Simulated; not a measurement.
# BPN (quartet): PBE, BLYP, r2SCAN, B97M-V, PBE0, B3LYP over vertical spin and charge gaps, def2-QZVPP

How well do these functionals follow the top wave-function level for BPN (quartet) over vertical spin and charge gaps?

Method: def2-QZVPP, all electrons in the functionals; program: unnamed code, Gaussian basis.

The runs, in order: PBE, BLYP, r2SCAN, B97M-V, PBE0, B3LYP, at charge 0, quartet; charge 0, doublet; charge 0, sextet; charge 1, triplet; charge 1, quintet.

### Step 1. What is computed

The geometry is a PBE0/def2-TZVP stationary point (not a proven minimum).

3 atoms, charge 0, spin multiplicity 4.

Atoms are counted from 1 here; the program's logs count them from 0.

Bond lengths: N1–B2 1.334 Å, B2–P3 1.842 Å. Angles: N1–B2–P3 180.0°.

Geometry (Å):

| atom | x (Å) | y (Å) | z (Å) |
| --- | --- | --- | --- |
| N1 | 0.0000 | 0.0000 | 1.5032 |
| B2 | 0.0000 | 0.0000 | 0.1693 |
| P3 | 0.0000 | 0.0000 | -1.6724 |

No dispersion term is added; B97M-V holds VV10 nonlocal correlation. B3LYP takes the VWN-RPA correlation.

The geometry shown and the zero of energy belong to the point charge 0, quartet. The yardstick, UCCSD(T), and other wave-function levels (R restricted, U unrestricted, valence and pair active spaces) come from earlier runs.

### Step 2. PBE, charge 0, quartet

in.yaml reads:

```yaml
crystal:
  periodic: [false, false, false]
  atoms:
    - {symbol: N, position_ang: [0.000000, 0.000000, 1.503167]}
    - {symbol: B, position_ang: [0.000000, 0.000000, 0.169267]}
    - {symbol: P, position_ang: [0.000000, 0.000000, -1.672433]}
basis:
  gaussian: {orbitals: "def2-QZVPP.json"}
magnetization: {spin_polarized: true, initial_magnetization: 3}
hamiltonian: {xc: {name: PBE}}
output: {orbitals: {seedname: orbitals}}
```

Started as:

```console
$ dft run in.yaml --threads 1 --pin off --events-out ev --progress --plain --max-ram 2393MiB
```

The program printed, cut to the lines that bear on the results:

```text
Functional definition: PBE
  name "PBE"
  cite "Perdew, Burke & Ernzerhof, Phys. Rev. Lett. 77, 3865 (1996) doi:10.1103/PhysRevLett.77.3865"
  parent pbe
[...]
706 factors; their error is unknown
[...]
mean field -11444.91526192 eV, -420.5928782335 hartree, gradient 7.1e-6 eV, S^2 3.767022; 6 other end points of the search recorded, 0 dependent functions left out
reference -11444.91529867 eV, -420.5928795840 hartree; 15, 12 occupied and 169, 172 virtual orbitals, 706 factors
Total energy: -11444.91529867 eV, -420.5928795840 hartree
```

Wall time 16 s (1 thread of Arm Neoverse V1, shared host); peak memory 0.3 GiB.

From the report: ⟨S²⟩ of the determinant 3.767 (pure quartet: 3.75).

### Step 3. PBE, charge 0, doublet

in.yaml: that of step 2 with these lines changed.

```diff
@@ -8,3 +8,3 @@
   gaussian: {orbitals: "def2-QZVPP.json"}
-magnetization: {spin_polarized: true, initial_magnetization: 3}
+magnetization: {spin_polarized: true, initial_magnetization: 1}
 hamiltonian: {xc: {name: PBE}}
```

The command is unchanged.

The program printed, cut to the lines that bear on the results:

```text
Functional definition: PBE
  name "PBE"
  cite "Perdew, Burke & Ernzerhof, Phys. Rev. Lett. 77, 3865 (1996) doi:10.1103/PhysRevLett.77.3865"
  parent pbe
[...]
706 factors; their error is unknown
[...]
mean field -11445.51369216 eV, -420.6148701390 hartree, gradient 4.2e-5 eV, S^2 1.072497; 11 other end points of the search recorded, 0 dependent functions left out
reference -11445.51372768 eV, -420.6148714442 hartree; 14, 13 occupied and 170, 171 virtual orbitals, 706 factors
Total energy: -11445.51372768 eV, -420.6148714442 hartree
```

It took 27 s on 1 thread of Arm Neoverse V1, shared host; peak memory 0.36 GiB.

From the report: ⟨S²⟩ of the determinant 1.072 (pure doublet: 0.75).

From charge 0, quartet: -13.8 kcal/mol.

### Step 4. PBE, charge 0, sextet

in.yaml: that of step 3 with these lines changed.

```diff
@@ -8,3 +8,3 @@
   gaussian: {orbitals: "def2-QZVPP.json"}
-magnetization: {spin_polarized: true, initial_magnetization: 1}
+magnetization: {spin_polarized: true, initial_magnetization: 5}
 hamiltonian: {xc: {name: PBE}}
```

The command is unchanged.

The program printed, cut to the lines that bear on the results:

```text
Functional definition: PBE
  name "PBE"
  cite "Perdew, Burke & Ernzerhof, Phys. Rev. Lett. 77, 3865 (1996) doi:10.1103/PhysRevLett.77.3865"
  parent pbe
[...]
706 factors; their error is unknown
[...]
mean field -11439.28341245 eV, -420.3859115828 hartree, gradient 1.0e-6 eV, S^2 8.766182; 12 other end points of the search recorded, 0 dependent functions left out
reference -11439.28345378 eV, -420.3859131015 hartree; 16, 11 occupied and 168, 173 virtual orbitals, 706 factors
Total energy: -11439.28345378 eV, -420.3859131015 hartree
```

Wall time 31 s (1 thread of Arm Neoverse V1, shared host); peak memory 0.37 GiB.

From the report: ⟨S²⟩ of the determinant 8.766 (pure sextet: 8.75).

From charge 0, quartet: +129.9 kcal/mol.

### Step 5. PBE, charge 1, triplet

in.yaml: that of step 4 with these lines changed.

```diff
@@ -8,3 +8,4 @@
   gaussian: {orbitals: "def2-QZVPP.json"}
-magnetization: {spin_polarized: true, initial_magnetization: 5}
+total_charge: 1
+magnetization: {spin_polarized: true, initial_magnetization: 2}
 hamiltonian: {xc: {name: PBE}}
```

Same command.

The program printed, cut to the lines that bear on the results:

```text
Functional definition: PBE
  name "PBE"
  cite "Perdew, Burke & Ernzerhof, Phys. Rev. Lett. 77, 3865 (1996) doi:10.1103/PhysRevLett.77.3865"
  parent pbe
[...]
706 factors; their error is unknown
[...]
mean field -11434.96524576 eV, -420.2272218838 hartree, gradient 1.4e-5 eV, S^2 2.104311; 14 other end points of the search recorded, 0 dependent functions left out
reference -11434.96528345 eV, -420.2272232690 hartree; 14, 12 occupied and 170, 172 virtual orbitals, 706 factors
Total energy: -11434.96528345 eV, -420.2272232690 hartree
```

Wall time 33 s (1 thread of Arm Neoverse V1, shared host); peak memory 0.36 GiB.

From the report: ⟨S²⟩ of the determinant 2.104 (pure triplet: 2.00).

From charge 0, quartet: +229.5 kcal/mol.

### Step 6. PBE, charge 1, quintet

in.yaml: that of step 5 with these lines changed.

```diff
@@ -9,3 +9,3 @@
 total_charge: 1
-magnetization: {spin_polarized: true, initial_magnetization: 2}
+magnetization: {spin_polarized: true, initial_magnetization: 4}
 hamiltonian: {xc: {name: PBE}}
```

The command is unchanged.

The program printed, cut to the lines that bear on the results:

```text
Functional definition: PBE
  name "PBE"
  cite "Perdew, Burke & Ernzerhof, Phys. Rev. Lett. 77, 3865 (1996) doi:10.1103/PhysRevLett.77.3865"
  parent pbe
[...]
706 factors; their error is unknown
[...]
mean field -11434.06570041 eV, -420.1941642021 hartree, gradient 5.2e-6 eV, S^2 6.011424; 8 other end points of the search recorded, 0 dependent functions left out
reference -11434.06573884 eV, -420.1941656144 hartree; 15, 11 occupied and 169, 173 virtual orbitals, 706 factors
Total energy: -11434.06573884 eV, -420.1941656144 hartree
```

Run time: 23 s. Hardware: 1 thread of Arm Neoverse V1, shared host; peak memory 0.35 GiB.

From the report: ⟨S²⟩ of the determinant 6.011 (pure quintet: 6.00).

From charge 0, quartet: +250.2 kcal/mol.

### Step 7. BLYP, charge 0, quartet

in.yaml reads:

```yaml
crystal:
  periodic: [false, false, false]
  atoms:
    - {symbol: N, position_ang: [0.000000, 0.000000, 1.503167]}
    - {symbol: B, position_ang: [0.000000, 0.000000, 0.169267]}
    - {symbol: P, position_ang: [0.000000, 0.000000, -1.672433]}
basis:
  gaussian: {orbitals: "def2-QZVPP.json"}
magnetization: {spin_polarized: true, initial_magnetization: 3}
hamiltonian: {xc: {name: BLYP}}
```

Launched as before.

The program printed, cut to the lines that bear on the results:

```text
Functional definition: BLYP
  name "BLYP"
  cite "Becke, Phys. Rev. A 38, 3098 (1988) doi:10.1103/PhysRevA.38.3098"
  cite "Lee, Yang & Parr, Phys. Rev. B 37, 785 (1988) doi:10.1103/PhysRevB.37.785"
[...]
706 factors; their error is unknown
[...]
mean field -11451.74139662 eV, -420.8437340568 hartree, gradient 1.5e-5 eV, S^2 3.765203; 8 other end points of the search recorded, 0 dependent functions left out
reference -11451.74167259 eV, -420.8437441985 hartree; 15, 12 occupied and 169, 172 virtual orbitals, 706 factors
Total energy: -11451.74167259 eV, -420.8437441985 hartree
```

Wall time 26 s (1 thread of Arm Neoverse V1, shared host); peak memory 0.34 GiB.

From the report: ⟨S²⟩ of the determinant 3.765 (pure quartet: 3.75).

### Step 8. BLYP, charge 0, doublet

in.yaml: that of step 7 with these lines changed.

```diff
@@ -8,3 +8,3 @@
   gaussian: {orbitals: "def2-QZVPP.json"}
-magnetization: {spin_polarized: true, initial_magnetization: 3}
+magnetization: {spin_polarized: true, initial_magnetization: 1}
 hamiltonian: {xc: {name: BLYP}}
```

The command is unchanged.

The program printed, cut to the lines that bear on the results:

```text
Functional definition: BLYP
  name "BLYP"
  cite "Becke, Phys. Rev. A 38, 3098 (1988) doi:10.1103/PhysRevA.38.3098"
  cite "Lee, Yang & Parr, Phys. Rev. B 37, 785 (1988) doi:10.1103/PhysRevB.37.785"
[...]
706 factors; their error is unknown
[...]
mean field -11452.43769906 eV, -420.8693226994 hartree, gradient 1.4e-5 eV, S^2 0.925044; 13 other end points of the search recorded, 0 dependent functions left out
reference -11452.43797079 eV, -420.8693326853 hartree; 14, 13 occupied and 170, 171 virtual orbitals, 706 factors
Total energy: -11452.43797079 eV, -420.8693326853 hartree
```

Wall time 37 s (1 thread of Arm Neoverse V1, shared host); peak memory 0.41 GiB.

From the report: ⟨S²⟩ of the determinant 0.925 (pure doublet: 0.75).

From charge 0, quartet: -16.1 kcal/mol.

### Step 9. BLYP, charge 0, sextet

in.yaml: that of step 8 with these lines changed.

```diff
@@ -8,3 +8,3 @@
   gaussian: {orbitals: "def2-QZVPP.json"}
-magnetization: {spin_polarized: true, initial_magnetization: 1}
+magnetization: {spin_polarized: true, initial_magnetization: 5}
 hamiltonian: {xc: {name: BLYP}}
```

The command is unchanged.

The program printed, cut to the lines that bear on the results:

```text
Functional definition: BLYP
  name "BLYP"
  cite "Becke, Phys. Rev. A 38, 3098 (1988) doi:10.1103/PhysRevA.38.3098"
  cite "Lee, Yang & Parr, Phys. Rev. B 37, 785 (1988) doi:10.1103/PhysRevB.37.785"
[...]
706 factors; their error is unknown
[...]
mean field -11445.92854514 eV, -420.6301157051 hartree, gradient 4.3e-6 eV, S^2 8.762145; 12 other end points of the search recorded, 0 dependent functions left out
reference -11445.92882236 eV, -420.6301258926 hartree; 16, 11 occupied and 168, 173 virtual orbitals, 706 factors
Total energy: -11445.92882236 eV, -420.6301258926 hartree
```

Wall time 36 s (1 thread of Arm Neoverse V1, shared host); peak memory 0.41 GiB.

From the report: ⟨S²⟩ of the determinant 8.762 (pure sextet: 8.75).

From charge 0, quartet: +134.0 kcal/mol.

### Step 10. BLYP, charge 1, triplet

in.yaml: that of step 9 with these lines changed.

```diff
@@ -8,3 +8,4 @@
   gaussian: {orbitals: "def2-QZVPP.json"}
-magnetization: {spin_polarized: true, initial_magnetization: 5}
+total_charge: 1
+magnetization: {spin_polarized: true, initial_magnetization: 2}
 hamiltonian: {xc: {name: BLYP}}
```

The command is unchanged.

The program printed, cut to the lines that bear on the results:

```text
Functional definition: BLYP
  name "BLYP"
  cite "Becke, Phys. Rev. A 38, 3098 (1988) doi:10.1103/PhysRevA.38.3098"
  cite "Lee, Yang & Parr, Phys. Rev. B 37, 785 (1988) doi:10.1103/PhysRevB.37.785"
[...]
706 factors; their error is unknown
[...]
mean field -11442.03669375 eV, -420.4870928041 hartree, gradient 2.4e-5 eV, S^2 2.070346; 11 other end points of the search recorded, 0 dependent functions left out
reference -11442.03697821 eV, -420.4871032581 hartree; 14, 12 occupied and 170, 172 virtual orbitals, 706 factors
Total energy: -11442.03697821 eV, -420.4871032581 hartree
```

It took 37 s on 1 thread of Arm Neoverse V1, shared host; peak memory 0.37 GiB.

From the report: ⟨S²⟩ of the determinant 2.070 (pure triplet: 2.00).

From charge 0, quartet: +223.8 kcal/mol.

### Step 11. BLYP, charge 1, quintet

in.yaml: that of step 10 with these lines changed.

```diff
@@ -9,3 +9,3 @@
 total_charge: 1
-magnetization: {spin_polarized: true, initial_magnetization: 2}
+magnetization: {spin_polarized: true, initial_magnetization: 4}
 hamiltonian: {xc: {name: BLYP}}
```

The command is unchanged.

The program printed, cut to the lines that bear on the results:

```text
Functional definition: BLYP
  name "BLYP"
  cite "Becke, Phys. Rev. A 38, 3098 (1988) doi:10.1103/PhysRevA.38.3098"
  cite "Lee, Yang & Parr, Phys. Rev. B 37, 785 (1988) doi:10.1103/PhysRevB.37.785"
[...]
706 factors; their error is unknown
[...]
mean field -11440.96283493 eV, -420.4476292207 hartree, gradient 3.3e-6 eV, S^2 6.008394; 8 other end points of the search recorded, 0 dependent functions left out
reference -11440.96310909 eV, -420.4476392957 hartree; 15, 11 occupied and 169, 173 virtual orbitals, 706 factors
Total energy: -11440.96310909 eV, -420.4476392957 hartree
```

It took 28 s on 1 thread of Arm Neoverse V1, shared host; peak memory 0.39 GiB.

From the report: ⟨S²⟩ of the determinant 6.008 (pure quintet: 6.00).

From charge 0, quartet: +248.6 kcal/mol.

### Step 12. r2SCAN, charge 0, quartet

in.yaml: that of step 11 with these lines changed.

```diff
@@ -8,4 +8,3 @@
   gaussian: {orbitals: "def2-QZVPP.json"}
-total_charge: 1
-magnetization: {spin_polarized: true, initial_magnetization: 4}
-hamiltonian: {xc: {name: BLYP}}
+magnetization: {spin_polarized: true, initial_magnetization: 3}
+hamiltonian: {xc: {name: r2SCAN}}
```

Same command.

The program printed, cut to the lines that bear on the results:

```text
Functional definition: r2SCAN
  name "r2SCAN"
  cite "Furness, Kaplan, Ning, Perdew & Sun, J. Phys. Chem. Lett. 11, 8208 (2020) doi:10.1021/acs.jpclett.0c02405"
  cite "Furness, Kaplan, Ning, Perdew & Sun, J. Phys. Chem. Lett. 11, 9248 (2020) doi:10.1021/acs.jpclett.0c03077"
  parent r2scan
[...]
706 factors; their error is unknown
[...]
mean field -11450.05217114 eV, -420.7816561652 hartree, gradient 1.4e-5 eV, S^2 3.791122; 7 other end points of the search recorded, 0 dependent functions left out
reference -11450.05218563 eV, -420.7816566979 hartree; 15, 12 occupied and 169, 172 virtual orbitals, 706 factors
Total energy: -11450.05218563 eV, -420.7816566979 hartree
```

Wall time 41 s (1 thread of Arm Neoverse V1, shared host); peak memory 0.36 GiB.

From the report: ⟨S²⟩ of the determinant 3.791 (pure quartet: 3.75).

### Step 13. r2SCAN, charge 0, doublet

in.yaml: that of step 12 with these lines changed.

```diff
@@ -8,3 +8,3 @@
   gaussian: {orbitals: "def2-QZVPP.json"}
-magnetization: {spin_polarized: true, initial_magnetization: 3}
+magnetization: {spin_polarized: true, initial_magnetization: 1}
 hamiltonian: {xc: {name: r2SCAN}}
```

Same command.

The program printed, cut to the lines that bear on the results:

```text
Functional definition: r2SCAN
  name "r2SCAN"
  cite "Furness, Kaplan, Ning, Perdew & Sun, J. Phys. Chem. Lett. 11, 8208 (2020) doi:10.1021/acs.jpclett.0c02405"
  cite "Furness, Kaplan, Ning, Perdew & Sun, J. Phys. Chem. Lett. 11, 9248 (2020) doi:10.1021/acs.jpclett.0c03077"
  parent r2scan
[...]
706 factors; their error is unknown
[...]
mean field -11450.42967629 eV, -420.7955292237 hartree, gradient 5.1e-5 eV, S^2 1.414282; 9 other end points of the search recorded, 0 dependent functions left out
reference -11450.42969098 eV, -420.7955297635 hartree; 14, 13 occupied and 170, 171 virtual orbitals, 706 factors
Total energy: -11450.42969098 eV, -420.7955297635 hartree
```

Run time: 46 s. Hardware: 1 thread of Arm Neoverse V1, shared host; peak memory 0.38 GiB.

From the report: ⟨S²⟩ of the determinant 1.414 (pure doublet: 0.75). The determinant is far from a pure spin state, so its energy mixes those of several spin states (harmless only where they are near-degenerate, as at dissociation).

From charge 0, quartet: -8.7 kcal/mol.

### Step 14. r2SCAN, charge 0, sextet

in.yaml: that of step 13 with these lines changed.

```diff
@@ -8,3 +8,3 @@
   gaussian: {orbitals: "def2-QZVPP.json"}
-magnetization: {spin_polarized: true, initial_magnetization: 1}
+magnetization: {spin_polarized: true, initial_magnetization: 5}
 hamiltonian: {xc: {name: r2SCAN}}
```

Launched as before.

The program printed, cut to the lines that bear on the results:

```text
Functional definition: r2SCAN
  name "r2SCAN"
  cite "Furness, Kaplan, Ning, Perdew & Sun, J. Phys. Chem. Lett. 11, 8208 (2020) doi:10.1021/acs.jpclett.0c02405"
  cite "Furness, Kaplan, Ning, Perdew & Sun, J. Phys. Chem. Lett. 11, 9248 (2020) doi:10.1021/acs.jpclett.0c03077"
  parent r2scan
[...]
706 factors; their error is unknown
[...]
mean field -11444.57237337 eV, -420.5802773116 hartree, gradient 9.7e-6 eV, S^2 8.783033; 11 other end points of the search recorded, 0 dependent functions left out
reference -11444.57239061 eV, -420.5802779452 hartree; 16, 11 occupied and 168, 173 virtual orbitals, 706 factors
Total energy: -11444.57239061 eV, -420.5802779452 hartree
```

Run time: 65 s. Hardware: 1 thread of Arm Neoverse V1, shared host; peak memory 0.45 GiB.

From the report: ⟨S²⟩ of the determinant 8.783 (pure sextet: 8.75).

From charge 0, quartet: +126.4 kcal/mol.

### Step 15. r2SCAN, charge 1, triplet

in.yaml: that of step 14 with these lines changed.

```diff
@@ -8,3 +8,4 @@
   gaussian: {orbitals: "def2-QZVPP.json"}
-magnetization: {spin_polarized: true, initial_magnetization: 5}
+total_charge: 1
+magnetization: {spin_polarized: true, initial_magnetization: 2}
 hamiltonian: {xc: {name: r2SCAN}}
```

Launched as before.

The program printed, cut to the lines that bear on the results:

```text
Functional definition: r2SCAN
  name "r2SCAN"
  cite "Furness, Kaplan, Ning, Perdew & Sun, J. Phys. Chem. Lett. 11, 8208 (2020) doi:10.1021/acs.jpclett.0c02405"
  cite "Furness, Kaplan, Ning, Perdew & Sun, J. Phys. Chem. Lett. 11, 9248 (2020) doi:10.1021/acs.jpclett.0c03077"
  parent r2scan
[...]
706 factors; their error is unknown
[...]
mean field -11439.97810690 eV, -420.4114411328 hartree, gradient 2.0e-5 eV, S^2 2.423087; 12 other end points of the search recorded, 0 dependent functions left out
reference -11439.97812058 eV, -420.4114416358 hartree; 14, 12 occupied and 170, 172 virtual orbitals, 706 factors
Total energy: -11439.97812058 eV, -420.4114416358 hartree
```

Run time: 93 s. Hardware: 1 thread of Arm Neoverse V1, shared host; peak memory 0.45 GiB.

From the report: ⟨S²⟩ of the determinant 2.423 (pure triplet: 2.00).

From charge 0, quartet: +232.3 kcal/mol.

### Step 16. r2SCAN, charge 1, quintet

in.yaml: that of step 15 with these lines changed.

```diff
@@ -9,3 +9,3 @@
 total_charge: 1
-magnetization: {spin_polarized: true, initial_magnetization: 2}
+magnetization: {spin_polarized: true, initial_magnetization: 4}
 hamiltonian: {xc: {name: r2SCAN}}
```

Launched as before.

The program printed, cut to the lines that bear on the results:

```text
Functional definition: r2SCAN
  name "r2SCAN"
  cite "Furness, Kaplan, Ning, Perdew & Sun, J. Phys. Chem. Lett. 11, 8208 (2020) doi:10.1021/acs.jpclett.0c02405"
  cite "Furness, Kaplan, Ning, Perdew & Sun, J. Phys. Chem. Lett. 11, 9248 (2020) doi:10.1021/acs.jpclett.0c03077"
  parent r2scan
[...]
706 factors; their error is unknown
[...]
mean field -11439.28624311 eV, -420.3860156075 hartree, gradient 5.4e-6 eV, S^2 6.022180; 6 other end points of the search recorded, 0 dependent functions left out
reference -11439.28625702 eV, -420.3860161189 hartree; 15, 11 occupied and 169, 173 virtual orbitals, 706 factors
Total energy: -11439.28625702 eV, -420.3860161189 hartree
```

It took 42 s on 1 thread of Arm Neoverse V1, shared host; peak memory 0.39 GiB.

From the report: ⟨S²⟩ of the determinant 6.022 (pure quintet: 6.00).

From charge 0, quartet: +248.3 kcal/mol.

### Step 17. B97M-V, charge 0, quartet

in.yaml: that of step 16 with these lines changed.

```diff
@@ -8,4 +8,3 @@
   gaussian: {orbitals: "def2-QZVPP.json"}
-total_charge: 1
-magnetization: {spin_polarized: true, initial_magnetization: 4}
-hamiltonian: {xc: {name: r2SCAN}}
+magnetization: {spin_polarized: true, initial_magnetization: 3}
+hamiltonian: {xc: {name: B97M-V}}
```

Launched as before.

The program printed, cut to the lines that bear on the results:

```text
Functional definition: B97M-V
  name "B97M-V"
  cite "Mardirossian & Head-Gordon, J. Chem. Phys. 142, 074111 (2015) doi:10.1063/1.4907719"
  cite "Becke, J. Chem. Phys. 107, 8554 (1997) doi:10.1063/1.475007"
  cite "Vydrov & Van Voorhis, J. Chem. Phys. 133, 244103 (2010) doi:10.1063/1.3521275"
  # Of w^i u^j: cxij and so on, Table III.
[...]
  gx(w, u) = cx00 + cx01*u + cx02*u^2 + (cx10 + cx11*u)*w
[...]
  gos(w, u) = cos00 + cos01*u + cos03*u^3 + cos10*w + cos32*w^3*u^2
[...]
      + integral(e_c_pw_mod_opposite_spin*gos(b97_w_opposite, b97_u_opposite)) + vv10(b, c)
706 factors; their error is unknown
[...]
mean field -11449.64291483 eV, -420.7666162733 hartree, gradient 1.8e-5 eV, S^2 3.777677; 7 other end points of the search recorded, 0 dependent functions left out
reference -11449.64296792 eV, -420.7666182242 hartree; 15, 12 occupied and 169, 172 virtual orbitals, 706 factors
Total energy: -11449.64296792 eV, -420.7666182242 hartree
```

It took 56 s on 1 thread of Arm Neoverse V1, shared host; peak memory 0.38 GiB.

From the report: ⟨S²⟩ of the determinant 3.778 (pure quartet: 3.75).

### Step 18. B97M-V, charge 0, doublet

in.yaml: that of step 17 with these lines changed.

```diff
@@ -8,3 +8,3 @@
   gaussian: {orbitals: "def2-QZVPP.json"}
-magnetization: {spin_polarized: true, initial_magnetization: 3}
+magnetization: {spin_polarized: true, initial_magnetization: 1}
 hamiltonian: {xc: {name: B97M-V}}
```

Launched as before.

The program printed, cut to the lines that bear on the results:

```text
Functional definition: B97M-V
  name "B97M-V"
  cite "Mardirossian & Head-Gordon, J. Chem. Phys. 142, 074111 (2015) doi:10.1063/1.4907719"
  cite "Becke, J. Chem. Phys. 107, 8554 (1997) doi:10.1063/1.475007"
  cite "Vydrov & Van Voorhis, J. Chem. Phys. 133, 244103 (2010) doi:10.1063/1.3521275"
  # Of w^i u^j: cxij and so on, Table III.
[...]
  gx(w, u) = cx00 + cx01*u + cx02*u^2 + (cx10 + cx11*u)*w
[...]
  gos(w, u) = cos00 + cos01*u + cos03*u^3 + cos10*w + cos32*w^3*u^2
[...]
      + integral(e_c_pw_mod_opposite_spin*gos(b97_w_opposite, b97_u_opposite)) + vv10(b, c)
706 factors; their error is unknown
[...]
mean field -11450.04627084 eV, -420.7814393332 hartree, gradient 2.0e-5 eV, S^2 1.350480; 8 other end points of the search recorded, 0 dependent functions left out
reference -11450.04632356 eV, -420.7814412708 hartree; 14, 13 occupied and 170, 171 virtual orbitals, 706 factors
Total energy: -11450.04632356 eV, -420.7814412708 hartree
```

It took 62 s on 1 thread of Arm Neoverse V1, shared host; peak memory 0.41 GiB.

From the report: ⟨S²⟩ of the determinant 1.350 (pure doublet: 0.75). The determinant is far from a pure spin state, so its energy mixes those of several spin states (harmless only where they are near-degenerate, as at dissociation).

From charge 0, quartet: -9.3 kcal/mol.

(Continued in part 2 of 2.)
